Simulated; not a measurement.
## Cr: computed property card

Cr:
```
CELL_PARAMETERS angstrom
      2.83229     0.00000     0.00000
      0.00000     2.83229     0.00000
      0.00000     0.00000     2.83229
ATOMIC_POSITIONS crystal
  Cr 0.00000 0.00000 0.00000
  Cr 0.50000 0.50000 0.50000
```
The run is spin-polarised; directions of the spins, atom by atom: ↑ ↓.

Space group Im-3m (No. 229), bcc (W type); conventional cell a = 2.832 Å, b = 2.832 Å, c = 2.832 Å, α = 90.00°, β = 90.00°, γ = 90.00°.

Method: plane-wave PAW PBE+D3(BJ). The cell and atoms are relaxed at this level. Other levels are named where they apply.

Cell and energy:

* **Volume per atom**: 11.36 Å³
* **Density**: 7.60 g/cm³

Electronic structure:

Electronic character: metallic (no gap)
Density of states at the Fermi level: 0.33 states/eV per atom (mean over ±0.08 eV)

Magnetism:

* **Magnetic order**: antiferromagnetic
* **Net moment**: 0.00 μB per atom

Mechanics:

- Bulk modulus (Birch–Murnaghan fit): 216 GPa
- Pressure derivative B′: 6.6

Measured values beside these (the calculation is for a static lattice, so differences also hold thermal and zero-point effects unless the basis says static lattice):

```tsv
quantity	measured	PBE+D3(BJ)	basis and source
a (Å)	2.877	2.832	static lattice; 0 K; corrected for temperature and zero-point phonon effects; as given in H. Levämäki, M. P. J. Punkkinen, K. Kokko et al., Physical Review B (2014), arXiv:1402.3671
B₀ (GPa)	194	216	static lattice; 0 K; corrected for temperature and zero-point phonon effects; sources disagree; as given in H. Levämäki, M. P. J. Punkkinen, K. Kokko et al., Physical Review B (2014), arXiv:1402.3671
```

Symmetry was held in the PBE+D3(BJ) relaxation, as lowered by the spin order. The final state is antiferromagnetic, chosen from 3 collinear starts compared on coarse meshes (ties went to the first, and starts can fall back to one state), not a proven ground state. Textbook magnetic order: a spin-density-wave antiferromagnet. The pairwise dispersion correction was not fitted to metals. Point labels and valley counts follow the cell and symmetry of the run, lower than the named group.

Potentials: the later of the program's two PAW sets.
